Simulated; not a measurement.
According to plane-wave PAW PBE+D3(BJ), Bi in the A7 (α-As type) structure (R-3m) relaxes to a = 4.533 Å, c = 11.659 Å.

Electronic character: no gap, with almost no states at the Fermi level (zero-gap or semimetallic).

An equation-of-state fit gives a bulk modulus of 37.6 GPa. The relaxed-ion elastic constants in GPa are C11 = 71.7, C12 = 30.1, C13 = 27.9, C14 = -8.2, C33 = 41.9, C44 = 13.7. The elastic constants imply a Debye temperature near 122 K.

Measured, for comparison: V (Å³/atom) 35.13 [static lattice; 0 K; as given in K. Lejaeghere, V. Van Speybroeck, G. Van Oost et al., Critical reviews in solid state and materials sciences (2013), arXiv:1204.2733] against 34.58; B₀ (GPa) 32.1 [static lattice; 0 K; as given in K. Lejaeghere, V. Van Speybroeck, G. Van Oost et al., Critical reviews in solid state and materials sciences (2013), arXiv:1204.2733] against 37.6; C11 (GPa) 69.3 [0 K or low temperature; 4 K; as given in B. Arnaud, S. Lebègue, G. Raffy, Physical review. B. (2016), arXiv:1602.08959] against 71.7. The calculation is for a static lattice.

The cell was relaxed with PBE+D3(BJ) under the symmetry of its start. The pairwise dispersion correction was not fitted to metals. As this level gives no gap, shear constants depend on the k-mesh and smearing (Fermi–Dirac, 0.1 eV here). Axis ratios of metals converge slowly with the k-mesh, so a and c are less sure than the volume. Spin–orbit coupling is left out wherever it is not named.

Potentials: the later of the program's two PAW sets.
